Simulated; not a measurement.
Task: AlCo (CsCl type, Pm-3m) is relaxed with plane-wave PAW PBE. What lattice parameters of the conventional cell result?

Result: a = 2.852 Å.

Measured, for comparison: a (Å) 2.861 [room temperature; as given in arXiv:1910.09660] against 2.852. The calculation is for a static lattice.

The cell was relaxed with PBE under the symmetry of its start; phonons on a q-mesh show no instability. The run is not spin-polarised.

Potentials: the later of the program's two PAW sets.
